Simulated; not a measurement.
# BSi2H (triplet): PBE, r2SCAN, PBE0, B3LYP over vertical spin and charge gaps and displaced geometries, cc-pVDZ

Aim: run BSi2H (triplet) with these functionals over vertical spin and charge gaps and displaced geometries, and hold them against the top wave-function level at the same points.

Method: cc-pVDZ, all electrons in the functionals; program: unnamed code, Gaussian basis.

Plan: PBE, r2SCAN, PBE0, B3LYP, at charge 0, triplet; charge 0, singlet; charge 0, quintet; charge 1, doublet; charge 1, quartet; displaced geometry v1; displaced geometry v2.

27 further runs of the same task are left out: 13 that didn't finish, 14 set aside as unsound or not needed. Runs told in other sessions of the task aren't counted.

## Step 1: The geometry

The geometry is a PBE0/def2-TZVP stationary point (not a proven minimum).

4 atoms, charge 0, spin multiplicity 3.

Atoms are counted from 1 here; the program's logs count them from 0.

Bond lengths: Si1–B2 1.909 Å, B2–Si3 1.964 Å, Si3–H4 1.525 Å. Angles: Si1–B2–Si3 174.3°, B2–Si3–H4 91.9°.

No dispersion term is added. B3LYP takes the VWN-RPA correlation.

The geometry shown and the zero of energy belong to the point charge 0, triplet. The yardstick, UCCSD(T), and other wave-function levels (R restricted, U unrestricted, valence and pair active spaces) come from earlier runs.

## Step 2: PBE, charge 0, triplet

The input, in.yaml:

```yaml
crystal:
  periodic: [false, false, false]
  atoms:
    - {symbol: Si, position_ang: [0.000000, -0.017428, 1.960295]}
    - {symbol: B, position_ang: [0.000000, -0.059434, 0.052180]}
    - {symbol: Si, position_ang: [0.000000, 0.091418, -1.905934]}
    - {symbol: H, position_ang: [0.000000, -1.424182, -2.074406]}
basis:
  gaussian: {orbitals: cc-pVDZ}
magnetization: {spin_polarized: true, initial_magnetization: 2}
hamiltonian: {xc: {name: PBE}}
output: {orbitals: {seedname: orbitals}}
```

Command:

```console
> dft run in.yaml --threads 1 --pin off --events-out ev --progress --plain --max-ram 2393MiB
```

Output, shortened:

```text
Functional definition: PBE
  name "PBE"
  cite "Perdew, Burke & Ernzerhof, Phys. Rev. Lett. 77, 3865 (1996) doi:10.1103/PhysRevLett.77.3865"
  parent pbe
[...]
688 factors; their error is unknown
[...]
mean field -16433.23041640 eV, -603.9100789591 hartree, gradient 7.9e-6 eV, S^2 2.025966; 16 other end points of the search recorded, 0 dependent functions left out
reference -16433.23044902 eV, -603.9100801579 hartree; 18, 16 occupied and 37, 39 virtual orbitals, 688 factors
Total energy: -16433.23044902 eV, -603.9100801579 hartree
```

It took 15 s on 1 thread of Arm Neoverse V2, shared host.

From the report: ⟨S²⟩ of the determinant 2.026 (pure triplet: 2.00).

## Step 3: PBE, charge 0, singlet

in.yaml: that of step 2 with these lines changed.

```diff
@@ -9,3 +9,3 @@
   gaussian: {orbitals: cc-pVDZ}
-magnetization: {spin_polarized: true, initial_magnetization: 2}
+magnetization: {spin_polarized: true, initial_magnetization: 0}
 hamiltonian: {xc: {name: PBE}}
```

Launched as before.

Output, shortened:

```text
Functional definition: PBE
  name "PBE"
  cite "Perdew, Burke & Ernzerhof, Phys. Rev. Lett. 77, 3865 (1996) doi:10.1103/PhysRevLett.77.3865"
  parent pbe
[...]
688 factors; their error is unknown
[...]
mean field -16433.37089574 eV, -603.9152414797 hartree, gradient 7.9e-6 eV, S^2 0.495368; 15 other end points of the search recorded, 0 dependent functions left out
reference -16433.37092730 eV, -603.9152426394 hartree; 17, 17 occupied and 38, 38 virtual orbitals, 688 factors
Total energy: -16433.37092730 eV, -603.9152426394 hartree
```

Wall time 24 s (1 thread of Arm Neoverse V2, shared host).

From the report: ⟨S²⟩ of the determinant 0.495 (pure singlet: 0.00).

From charge 0, triplet: -3.2 kcal/mol.

## Step 4: PBE, charge 0, quintet

in.yaml: that of step 3 with these lines changed.

```diff
@@ -9,3 +9,3 @@
   gaussian: {orbitals: cc-pVDZ}
-magnetization: {spin_polarized: true, initial_magnetization: 0}
+magnetization: {spin_polarized: true, initial_magnetization: 4}
 hamiltonian: {xc: {name: PBE}}
```

Same command.

Output, shortened:

```text
Functional definition: PBE
  name "PBE"
  cite "Perdew, Burke & Ernzerhof, Phys. Rev. Lett. 77, 3865 (1996) doi:10.1103/PhysRevLett.77.3865"
  parent pbe
[...]
688 factors; their error is unknown
[...]
mean field -16432.32553397 eV, -603.8768251432 hartree, gradient 7.7e-5 eV, S^2 6.005397; 6 other end points of the search recorded, 0 dependent functions left out
reference -16432.32556895 eV, -603.8768264288 hartree; 19, 15 occupied and 36, 40 virtual orbitals, 688 factors
Total energy: -16432.32556895 eV, -603.8768264288 hartree
```

It took 5 s on 1 thread of Arm Neoverse V2, shared host.

From the report: ⟨S²⟩ of the determinant 6.005 (pure quintet: 6.00).

From charge 0, triplet: +20.9 kcal/mol.

## Step 5: PBE, charge 1, doublet

in.yaml: that of step 4 with these lines changed.

```diff
@@ -9,3 +9,4 @@
   gaussian: {orbitals: cc-pVDZ}
-magnetization: {spin_polarized: true, initial_magnetization: 4}
+total_charge: 1
+magnetization: {spin_polarized: true, initial_magnetization: 1}
 hamiltonian: {xc: {name: PBE}}
```

Same command.

Output, shortened:

```text
Functional definition: PBE
  name "PBE"
  cite "Perdew, Burke & Ernzerhof, Phys. Rev. Lett. 77, 3865 (1996) doi:10.1103/PhysRevLett.77.3865"
  parent pbe
[...]
688 factors; their error is unknown
[...]
mean field -16425.38490888 eV, -603.6217618754 hartree, gradient 2.9e-6 eV, S^2 1.194375; 13 other end points of the search recorded, 0 dependent functions left out
reference -16425.38494023 eV, -603.6217630277 hartree; 17, 16 occupied and 38, 39 virtual orbitals, 688 factors
Total energy: -16425.38494023 eV, -603.6217630277 hartree
```

Run time: 19 s. Hardware: 1 thread of Arm Neoverse V2, shared host.

From the report: ⟨S²⟩ of the determinant 1.194 (pure doublet: 0.75).

From charge 0, triplet: +180.9 kcal/mol.

## Step 6: PBE, charge 1, quartet

in.yaml: that of step 5 with these lines changed.

```diff
@@ -10,3 +10,3 @@
 total_charge: 1
-magnetization: {spin_polarized: true, initial_magnetization: 1}
+magnetization: {spin_polarized: true, initial_magnetization: 3}
 hamiltonian: {xc: {name: PBE}}
```

Launched as before.

Output, shortened:

```text
Functional definition: PBE
  name "PBE"
  cite "Perdew, Burke & Ernzerhof, Phys. Rev. Lett. 77, 3865 (1996) doi:10.1103/PhysRevLett.77.3865"
  parent pbe
[...]
688 factors; their error is unknown
[...]
mean field -16425.16558469 eV, -603.6137018604 hartree, gradient 1.4e-5 eV, S^2 3.753790; 8 other end points of the search recorded, 0 dependent functions left out
reference -16425.16561707 eV, -603.6137030503 hartree; 18, 15 occupied and 37, 40 virtual orbitals, 688 factors
Total energy: -16425.16561707 eV, -603.6137030503 hartree
```

It took 8.5 s on 1 thread of Arm Neoverse V2, shared host.

From the report: ⟨S²⟩ of the determinant 3.754 (pure quartet: 3.75).

From charge 0, triplet: +186.0 kcal/mol.

## Step 7: PBE, displaced geometry v1

The input, in.yaml:

```yaml
crystal:
  periodic: [false, false, false]
  atoms:
    - {symbol: Si, position_ang: [-0.018512, -0.032402, 1.984634]}
    - {symbol: B, position_ang: [-0.019345, -0.090550, 0.065366]}
    - {symbol: Si, position_ang: [0.028619, 0.119612, -1.935362]}
    - {symbol: H, position_ang: [-0.074158, -1.458803, -2.074031]}
basis:
  gaussian: {orbitals: cc-pVDZ}
magnetization: {spin_polarized: true, initial_magnetization: 2}
hamiltonian: {xc: {name: PBE}}
output: {orbitals: {seedname: orbitals}}
```

Same command.

Output, shortened:

```text
Functional definition: PBE
  name "PBE"
  cite "Perdew, Burke & Ernzerhof, Phys. Rev. Lett. 77, 3865 (1996) doi:10.1103/PhysRevLett.77.3865"
  parent pbe
[...]
688 factors; their error is unknown
[...]
mean field -16433.22425319 eV, -603.9098524654 hartree, gradient 9.9e-6 eV, S^2 2.006839; 8 other end points of the search recorded, 0 dependent functions left out
reference -16433.22428624 eV, -603.9098536798 hartree; 18, 16 occupied and 37, 39 virtual orbitals, 688 factors
Total energy: -16433.22428624 eV, -603.9098536798 hartree
```

Run time: 8 s. Hardware: 1 thread of Arm Neoverse V2, shared host.

From the report: ⟨S²⟩ of the determinant 2.007 (pure triplet: 2.00).

From charge 0, triplet: +0.1 kcal/mol.

## Step 8: PBE, displaced geometry v2

The input, in.yaml:

```yaml
crystal:
  periodic: [false, false, false]
  atoms:
    - {symbol: Si, position_ang: [0.062749, -0.007649, 1.956721]}
    - {symbol: B, position_ang: [-0.102125, -0.041281, 0.060200]}
    - {symbol: Si, position_ang: [-0.025505, 0.077147, -1.906095]}
    - {symbol: H, position_ang: [0.057604, -1.493723, -2.056353]}
basis:
  gaussian: {orbitals: cc-pVDZ}
magnetization: {spin_polarized: true, initial_magnetization: 2}
hamiltonian: {xc: {name: PBE}}
output: {orbitals: {seedname: orbitals}}
```

Launched as before.

Output, shortened:

```text
Functional definition: PBE
  name "PBE"
  cite "Perdew, Burke & Ernzerhof, Phys. Rev. Lett. 77, 3865 (1996) doi:10.1103/PhysRevLett.77.3865"
  parent pbe
[...]
688 factors; their error is unknown
[...]
mean field -16433.22701688 eV, -603.9099540291 hartree, gradient 6.7e-6 eV, S^2 2.026084; 8 other end points of the search recorded, 0 dependent functions left out
reference -16433.22704975 eV, -603.9099552371 hartree; 18, 16 occupied and 37, 39 virtual orbitals, 688 factors
Total energy: -16433.22704975 eV, -603.9099552371 hartree
```

Run time: 8.5 s. Hardware: 1 thread of Arm Neoverse V2, shared host.

From the report: ⟨S²⟩ of the determinant 2.026 (pure triplet: 2.00).

From charge 0, triplet: +0.1 kcal/mol.

## Step 9: r2SCAN, charge 0, triplet

The input, in.yaml:

```yaml
crystal:
  periodic: [false, false, false]
  atoms:
    - {symbol: Si, position_ang: [0.000000, -0.017428, 1.960295]}
    - {symbol: B, position_ang: [0.000000, -0.059434, 0.052180]}
    - {symbol: Si, position_ang: [0.000000, 0.091418, -1.905934]}
    - {symbol: H, position_ang: [0.000000, -1.424182, -2.074406]}
basis:
  gaussian: {orbitals: cc-pVDZ}
magnetization: {spin_polarized: true, initial_magnetization: 2}
hamiltonian: {xc: {name: r2SCAN}}
output: {forces: true}
```

The command is unchanged.

Output:

```text
Functional definition: r2SCAN
  name "r2SCAN"
  cite "Furness, Kaplan, Ning, Perdew & Sun, J. Phys. Chem. Lett. 11, 8208 (2020) doi:10.1021/acs.jpclett.0c02405"
  cite "Furness, Kaplan, Ning, Perdew & Sun, J. Phys. Chem. Lett. 11, 9248 (2020) doi:10.1021/acs.jpclett.0c03077"
  parent r2scan
  parameter k0 = 0.174
  parameter k1 = 0.065
  parameter a1 = 4.9479
  exchange = r2scan_x(k0 = k0, k1 = k1, a1 = a1)
  correlation = r2scan_c
688 factors; their error is unknown
mean field evaluation 1: about -16437.1975 eV, gradient 1.9e1 eV
mean field evaluation 2: about -16422.1656 eV, gradient 4.0e1 eV
mean field evaluation 4: about -16439.8338 eV, gradient 6.0e0 eV
mean field evaluation 8: about -16440.3223 eV, gradient 1.2e-1 eV
mean field evaluation 16: about -16440.3007 eV, gradient 8.4e-4 eV
mean field evaluation 32: about -16440.3160 eV, gradient 1.1e-5 eV
mean field evaluation 64: about -16439.5641 eV, gradient 5.4e-3 eV
mean field evaluation 96: about -16440.2867 eV, gradient 6.3e-1 eV
mean field evaluation 128: about -16440.3105 eV, gradient 3.1e-1 eV
mean field -16440.31603930 eV, -604.1704707979 hartree, gradient 1.5e-5 eV, S^2 2.119888; 16 other end points of the search recorded, 0 dependent functions left out
the calculation of the forces begins
reference -16440.31604971 eV, -604.1704711806 hartree; 18, 16 occupied and 37, 39 virtual orbitals, 688 factors
WARN: the results are in doubt because the forces break the atoms' symmetry
Total energy: -16440.31604971 eV, -604.1704711806 hartree
Atom 0 at     0.000000    -0.017428     1.960295 Å, force    -0.000952    -0.011136     0.256174 eV/Å
Atom 1 at     0.000000    -0.059434     0.052180 Å, force     0.001869     0.125000    -0.171943 eV/Å
Atom 2 at     0.000000     0.091418    -1.905934 Å, force    -0.000799     0.038550     0.067085 eV/Å
Atom 3 at     0.000000    -1.424182    -2.074406 Å, force    -0.000117    -0.152414    -0.151316 eV/Å
Dipole moment:    -0.006803    -0.030624    -0.019779 e Å
In doubt: the forces break the atoms' symmetry
```

It took 36 s on 1 thread of Arm Neoverse V2, shared host.

From the report: ⟨S²⟩ of the determinant 2.120 (pure triplet: 2.00). Mind the lines of doubt at the end of the log.

## Step 10: r2SCAN, charge 0, singlet

in.yaml: that of step 9 with these lines changed.

```diff
@@ -9,3 +9,3 @@
   gaussian: {orbitals: cc-pVDZ}
-magnetization: {spin_polarized: true, initial_magnetization: 2}
+magnetization: {spin_polarized: true, initial_magnetization: 0}
 hamiltonian: {xc: {name: r2SCAN}}
```

The command is unchanged.

Output:

```text
Functional definition: r2SCAN
  name "r2SCAN"
  cite "Furness, Kaplan, Ning, Perdew & Sun, J. Phys. Chem. Lett. 11, 8208 (2020) doi:10.1021/acs.jpclett.0c02405"
  cite "Furness, Kaplan, Ning, Perdew & Sun, J. Phys. Chem. Lett. 11, 9248 (2020) doi:10.1021/acs.jpclett.0c03077"
  parent r2scan
  parameter k0 = 0.174
  parameter k1 = 0.065
  parameter a1 = 4.9479
  exchange = r2scan_x(k0 = k0, k1 = k1, a1 = a1)
  correlation = r2scan_c
688 factors; their error is unknown
mean field evaluation 1: about -16435.5774 eV, gradient 2.4e1 eV
mean field evaluation 2: about -16397.7744 eV, gradient 5.8e1 eV
mean field evaluation 4: about -16425.8921 eV, gradient 3.3e1 eV
mean field evaluation 8: about -16440.2198 eV, gradient 3.2e-2 eV
mean field evaluation 16: about -16440.2644 eV, gradient 4.2e-1 eV
mean field evaluation 32: about -16440.3532 eV, gradient 1.2e-1 eV
mean field evaluation 64: about -16440.3545 eV, gradient 1.7e-4 eV
mean field evaluation 96: about -16440.3545 eV, gradient 1.3e-3 eV
mean field evaluation 128: about -16439.2499 eV, gradient 7.3e0 eV
mean field evaluation 160: about -16440.2196 eV, gradient 2.9e-2 eV
mean field evaluation 192: about -16439.6802 eV, gradient 5.4e0 eV
mean field evaluation 224: about -16440.1895 eV, gradient 2.1e0 eV
mean field -16440.43738514 eV, -604.1749301753 hartree, gradient 8.4e-6 eV, S^2 0.891874; 18 other end points of the search recorded, 0 dependent functions left out
the calculation of the forces begins
reference -16440.43739536 eV, -604.1749305508 hartree; 17, 17 occupied and 38, 38 virtual orbitals, 688 factors
Total energy: -16440.43739536 eV, -604.1749305508 hartree
Atom 0 at     0.000000    -0.017428     1.960295 Å, force    -0.000000    -0.057647     0.216934 eV/Å
Atom 1 at     0.000000    -0.059434     0.052180 Å, force     0.000000     0.345596    -0.798836 eV/Å
Atom 2 at     0.000000     0.091418    -1.905934 Å, force    -0.000002    -0.209136     0.826177 eV/Å
Atom 3 at     0.000000    -1.424182    -2.074406 Å, force     0.000002    -0.078813    -0.244275 eV/Å
Dipole moment:     0.000000     0.001826     0.033298 e Å
```

Run time: 56 s. Hardware: 1 thread of Arm Neoverse V2, shared host.

From the report: ⟨S²⟩ of the determinant 0.892 (pure singlet: 0.00). The determinant of r2SCAN (⟨S²⟩ 0.89) is far from a pure spin state, so its energy mixes those of several spin states; that is harmless only where they are near-degenerate.

From charge 0, triplet: -2.8 kcal/mol.

## Step 11: r2SCAN, charge 0, quintet

in.yaml: that of step 10 with these lines changed.

```diff
@@ -9,3 +9,3 @@
   gaussian: {orbitals: cc-pVDZ}
-magnetization: {spin_polarized: true, initial_magnetization: 0}
+magnetization: {spin_polarized: true, initial_magnetization: 4}
 hamiltonian: {xc: {name: r2SCAN}}
```

Same command.

Output:

```text
Functional definition: r2SCAN
  name "r2SCAN"
  cite "Furness, Kaplan, Ning, Perdew & Sun, J. Phys. Chem. Lett. 11, 8208 (2020) doi:10.1021/acs.jpclett.0c02405"
  cite "Furness, Kaplan, Ning, Perdew & Sun, J. Phys. Chem. Lett. 11, 9248 (2020) doi:10.1021/acs.jpclett.0c03077"
  parent r2scan
  parameter k0 = 0.174
  parameter k1 = 0.065
  parameter a1 = 4.9479
  exchange = r2scan_x(k0 = k0, k1 = k1, a1 = a1)
  correlation = r2scan_c
688 factors; their error is unknown
mean field evaluation 1: about -16437.0475 eV, gradient 1.6e1 eV
mean field evaluation 2: about -16429.6520 eV, gradient 3.1e1 eV
mean field evaluation 4: about -16438.8614 eV, gradient 7.2e0 eV
mean field evaluation 8: about -16439.5304 eV, gradient 2.2e-1 eV
mean field evaluation 16: about -16439.5126 eV, gradient 1.1e-3 eV
mean field evaluation 32: about -16439.4977 eV, gradient 3.2e-1 eV
mean field -16439.51261363 eV, -604.1409454490 hartree, gradient 3.7e-5 eV, S^2 6.012621; 7 other end points of the search recorded, 0 dependent functions left out
the calculation of the forces begins
reference -16439.51262444 eV, -604.1409458462 hartree; 19, 15 occupied and 36, 40 virtual orbitals, 688 factors
Total energy: -16439.51262444 eV, -604.1409458462 hartree
Atom 0 at     0.000000    -0.017428     1.960295 Å, force     0.000000    -0.064990     0.413709 eV/Å
Atom 1 at     0.000000    -0.059434     0.052180 Å, force     0.000000     0.511888     0.034657 eV/Å
Atom 2 at     0.000000     0.091418    -1.905934 Å, force    -0.000000    -0.473163     0.077435 eV/Å
Atom 3 at     0.000000    -1.424182    -2.074406 Å, force    -0.000000     0.026265    -0.525801 eV/Å
Dipole moment:     0.000000     0.023762    -0.109877 e Å
```

Run time: 18 s. Hardware: 1 thread of Arm Neoverse V2, shared host.

From the report: ⟨S²⟩ of the determinant 6.013 (pure quintet: 6.00).

From charge 0, triplet: +18.5 kcal/mol.

(Continued in part 2 of 3.)
